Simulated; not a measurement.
# NH3+ (doublet): inputs that go wrong at a displaced geometry (v1)

2 inputs are run for NH3+ (doublet) as typed; the log has to tell whether the result can be used and what must change.

Method: the settings change from run to run; program: unnamed code, Gaussian basis.

## Step 1: What is computed

The geometry is a PBE0/def2-TZVP stationary point (not a proven minimum) with its atoms shifted at random (size 0.040 Å).

4 atoms, charge 1, spin multiplicity 2.

Atoms are counted from 1 here; the program's logs count them from 0.

Bond lengths: N1–H2 1.023 Å, N1–H3 1.041 Å, N1–H4 1.069 Å. Angles: H2–N1–H3 117.4°, H2–N1–H4 121.2°, H3–N1–H4 121.2°.

## Step 2: Try 1

Input file in.yaml:

```yaml
crystal:
  periodic: [false, false, false]
  atoms:
    - {symbol: N, position_ang: [0.000553, -0.000437, 0.005260]}
    - {symbol: H, position_ang: [1.023741, -0.002824, -0.005963]}
    - {symbol: H, position_ang: [-0.476239, 0.922677, -0.051268]}
    - {symbol: H, position_ang: [-0.555191, -0.913784, -0.015871]}
basis:
  gaussian: {orbitals: def2-TZVP}
total_charge: 1
magnetization: {spin_polarized: false, initial_magnetization: 1}
correlation: {active_space: {window: {electrons: 3, orbitals: 3}, places: [1, 2]}}
accuracy: high
```

The run is started by

```console
$ dft run in.yaml --threads 1 --pin off --events-out ev --progress --plain --max-ram 2393MiB
```

The program printed:

```text
Error: invalid value for `correlation.active_space`: name one of window, places and ras
```

Wall time 5.8 s (1 thread of Intel Xeon Platinum 8259CL at 2.50GHz, shared host).

**Diagnosis.** The run was refused. The active space is defined twice. Fix: keep one definition.

## Step 3: Try 2

Input file in.yaml:

```yaml
crystal:
  periodic: [false, false, false]
  atoms:
    - {symbol: N, position_ang: [0.000553, -0.000437, 0.005260]}
    - {symbol: H, position_ang: [1.023741, -0.002824, -0.005963]}
    - {symbol: H, position_ang: [-0.476239, 0.922677, -0.051268]}
    - {symbol: H, position_ang: [-0.555191, -0.913784, -0.015871]}
basis:
  gaussian: {orbitals: 6-31G, fitting: {mean_field: def2-universal-jkfit}}
total_charge: 1
magnetization: {spin_polarized: false, initial_magnetization: 1}
correlation: {active_space: {ras: {orbitals: [3, 1, 10], electrons: 8, max_holes: 2, max_particles: 2}, fixed_orbitals: true}}
```

Launched as before.

The program printed:

```text
Functional definition: HF
  name "HF"
  cite "Fock, Z. Phys. 61, 126 (1930) doi:10.1007/BF01340294"
  parent pbe
  exchange = exact_x
  correlation = 0
131 factors; integrals over basis functions are off by at most 3.2e-2 eV
mean field evaluation 1: about -1518.2867 eV, gradient 2.7e1 eV
mean field evaluation 2: about -1519.5437 eV, gradient 1.0e1 eV
mean field evaluation 4: about -1519.8136 eV, gradient 9.4e-2 eV
mean field -1519.81364994 eV, -55.8521214686 hartree, gradient 1.9e-6 eV, S^2 0.750000; 0 other end points of the search recorded, 0 dependent functions left out
reference -1519.81364994 eV, -55.8521214686 hartree; 5, 4 occupied and 10, 11 virtual orbitals, 131 factors
Error: 8 electrons in 14 orbitals form no window around the highest filled level of the reference
```

It took 6 s on 1 thread of Intel Xeon Platinum 8259CL at 2.50GHz, shared host.

What is wrong: The run stopped with an error. The electron count of the restricted space is wrong. To mend it, count the correlated electrons again. 

## Step 4: Summary

| try | level | ended | cause | time |
| --- | --- | --- | --- | --- |
| 1 | CASSCF(3,3)/def2-TZVP | refused | the active space is defined twice | 5.8 s |
| 2 | CISD/6-31G | stopped by an error | the electron count of the restricted space is wrong | 6 s |

1 refused, 1 stopped by an error.
